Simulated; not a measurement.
InSb (zinc blende, space group No. 216) is relaxed with PBE (plane waves, PAW). What lattice parameters of the conventional cell result?

a = 6.635 Å.

Is it a metal or does it have a gap at this level?

No gap at this level.

Measured, for comparison: gap (eV) 0.26 [E0, Γ; static lattice; as given in arXiv:2302.06325] against 0.00; a (Å) 6.468 [static lattice; 0 K; as given in Daniel Mejia-Rodriguez, S. B. Trickey, Physical review. B. (2018), arXiv:1807.09216] against 6.635. The calculation is for a static lattice.

Space group F-43m (zinc blende). The PBE relaxation kept the symmetry of its start. Spin–orbit coupling is left out of the calculation.

Potentials: the earlier of the program's two PAW sets.
